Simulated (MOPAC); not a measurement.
A run for MOPAC: AM1 on HCl, a point of a bond scan (R = 1.731 Å).

```
AM1 1SCF PRECISE CHARGE=0 THREADS=1
ClH

Cl    -0.00000000 1    -0.00000000 1    -0.07122300 1
H      0.00000000 1     0.00000000 1     1.65949595 1
```

The log:

```
*******************************************************************************
 **                                                                           **
 **                              MOPAC v23.2.5                                **
 **                                                                           **
 *******************************************************************************
 ** MOPAC's Digital Object Identifier: https://doi.org/10.5281/zenodo.6511958 **
 **                                                                           **
 ** Please cite the open-source release paper for use of this MOPAC version:  **
 ** J. E. Moussa and J. J. P. Stewart (2026)                                  **
 ** MOPAC: An open-source semiempirical molecular orbital program             **
 ** J. Open Source Softw., 11(119), 8025, https://doi.org/10.21105/joss.08025 **
 *******************************************************************************

                              AM1 CALCULATION RESULTS

 *******************************************************************************
 *  AM1        - The AM1 Hamiltonian to be used
 *
 *
 *
 *                 CHARGE ON SYSTEM = 0
 *
 *
 *
 *  PRECISE    - TIGHTER CRITERIA TO BE USED
 *  1SCF       - DO 1 SCF AND THEN STOP
 *  THREADS=1  - MULTI-THREADING NOT USED
 *  T=         - A TIME OF 172800.0 SECONDS REQUESTED
 *  DUMP=N     - RESTART FILE WRITTEN EVERY 7200.0 SECONDS REQUESTED
 *******************************************************************************
AM1 1SCF PRECISE CHARGE=0 THREADS=1
 ClH

   ATOM   CHEMICAL          X               Y               Z
  NUMBER   SYMBOL      (ANGSTROMS)     (ANGSTROMS)     (ANGSTROMS)

     1      Cl         -0.00000000  *  -0.00000000  *  -0.07122300  *
     2       H          0.00000000  *   0.00000000  *   1.65949595  *



          CARTESIAN COORDINATES

    NO.       ATOM           X           Y           Z

     1        Cl         -0.0000     -0.0000     -0.0712
     2         H          0.0000      0.0000      1.6595

  H: (AM1): M.J.S. DEWAR ET AL, J. AM. CHEM. SOC. 107 3902-3909 (1985)
 Cl: (AM1): M.J.S. DEWAR AND E. G. ZOEBISCH, THEOCHEM, 180, 1 (1988).

           Empirical Formula: H Cl  =     2 atoms



      MOLECULAR POINT GROUP   :   C*v


      RHF CALCULATION, NO. OF DOUBLY OCCUPIED LEVELS = 4


 -------------------------------------------------------------------------------
 AM1 1SCF PRECISE CHARGE=0 THREADS=1
 ClH



     1SCF WAS SPECIFIED, SO BFGS WAS NOT USED
     SCF FIELD WAS ACHIEVED


                              AM1 CALCULATION
                                                       MOPAC v23.2.5 Linux




          FINAL HEAT OF FORMATION =         11.38517 KCAL/MOL =      47.63553 KJ/MOL


          COSMO AREA              =         57.85 SQUARE ANGSTROMS
          COSMO VOLUME            =         40.03 CUBIC ANGSTROMS

          IONIZATION POTENTIAL    =         11.789632 EV
          HOMO LUMO ENERGIES (EV) =        -11.790 -0.449
          NO. OF FILLED LEVELS    =          4
          MOLECULAR WEIGHT        =         36.4609         POINT GROUP:  C*v

          MOLECULAR DIMENSIONS (Angstroms)

            Atom       Atom       Distance
            H     2   Cl     1     1.73072
            H     2   Cl     1     0.00000
           Cl     1    H     2     0.00000


          SCF CALCULATIONS        =          1





   ATOM   CHEMICAL          X               Y               Z
  NUMBER   SYMBOL      (ANGSTROMS)     (ANGSTROMS)     (ANGSTROMS)

     1      Cl         -0.00000000  *  -0.00000000  *  -0.07122300  *
     2       H          0.00000000  *   0.00000000  *   1.65949595  *

                             CARTESIAN COORDINATES

   1   Cl       -0.000000000    -0.000000000    -0.071223000
   2    H        0.000000000     0.000000000     1.659495950


           Empirical Formula: H Cl  =     2 atoms



      MOLECULAR POINT GROUP   :   C*v


                  EIGENVALUES
 -35.69709 -13.99085 -11.78963 -11.78963  -0.44871


              NET ATOMIC CHARGES AND DIPOLE CONTRIBUTIONS

  ATOM NO.   TYPE          CHARGE      No. of ELECS.   s-Pop       p-Pop
    1         Cl          -0.267921        7.2679     1.99525     5.27267
    2          H           0.267921        0.7321     0.73208
 DIPOLE           X         Y         Z       TOTAL
 POINT-CHG.     0.000     0.000     2.227     2.227
 HYBRID        -0.000    -0.000     0.162     0.162
 SUM           -0.000    -0.000     2.389     2.389


          ATOMIC ORBITAL ELECTRON POPULATIONS

     Atom    s        px        py        pz
    1 Cl   1.99525   2.00000   2.00000   1.27267
    2  H   0.73208

 **********************
 *                    *
 * JOB ENDED NORMALLY *
 *                    *
 **********************




 == MOPAC DONE ==
```

The run finished.

Cost: around 0.020 core-seconds (rough).
